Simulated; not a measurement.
**Rock-salt YN**

All values below come from LC-ωPBE (PAW).

Numerical settings: plane-wave cutoff 460 eV, 10×10×10 k mesh, Fermi–Dirac smearing 0.01 eV, scalar-relativistic PAW data made under PBE.

Cell: relaxed at this level.

```json
{
  "equilibrium_volume_per_atom": "14.50 Å³/atom",
  "bulk modulus B0": "181 GPa",
  "equilibrium_lattice_constant_a": "4.877 Å",
  "band_gap": "5.72 eV (on the SCF k mesh)",
  "smallest_direct_gap_on_the_k_points_sampled": "6.34 eV",
  "Γ–Γ gap": "9.52 eV",
  "pressure derivative B′ of the bulk modulus": "4.1"
}
```

Measured, for comparison: equilibrium volume per atom 14.5 Å³/atom, lattice constant a 4.877 Å (temperature not stated, not corrected to a static lattice; as tabulated in Soto et al. (2007), arXiv:cond-mat/0703568). Computed (rounded) less measured: equilibrium volume per atom 0.0 %, lattice constant a 0.0 %.

Spin–orbit coupling is not included.

Static lattice: no zero-point or thermal effects.

Cost on a shared machine: very roughly 14 core-minutes.

The program is a quantum-chemistry and plane-wave code.
